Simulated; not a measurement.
According to plane-wave PAW r²SCAN, AlCo in the CsCl type structure (Pm-3m) relaxes to a = 2.824 Å. Its formation energy from the elements is -0.53 eV/atom, with no fitted shifts.

Electronic character: metallic (no gap). The magnetic state found is ferromagnetic. The net moment is 0.05 μB per atom.

An equation-of-state fit gives a bulk modulus of 194 GPa. The relaxed-ion elastic constants in GPa are C11 = 303, C12 = 140, C44 = 163. The elastic constants imply a Debye temperature near 650 K. Bader charges are Co -2.06, Al +2.06 e.

Measured, for comparison: a (Å) 2.861 [room temperature; as given in arXiv:1910.09660] against 2.824; B₀ (GPa) 162 [room temperature; as given in arXiv:1910.09660] against 194; ΔH_f (eV/atom) -0.54 [room temperature; 298 K; as given in Amanda Wang, Ryan Kingsbury, Matthew McDermott et al., Scientific Reports (2021), doi:10.1038/s41598-021-94550-5] against -0.53. The calculation is for a static lattice.

Symmetry was held in the r²SCAN relaxation. The final state is ferromagnetic, the only order run, not a proven ground state. The cell computed holds one magnetic atom, so no antiferromagnetic order was within reach. Other orbital occupations within this spin state were not tried. For itinerant 3d metals, meta-GGAs of the SCAN family and hybrids are commonly reported to give too large moments. As this level gives no gap, shear constants depend on the k-mesh and smearing (Fermi–Dirac, 0.1 eV here). The references are the lowest solids computed at this level, not always the standard phases.

Potentials: the later of the program's two PAW sets.
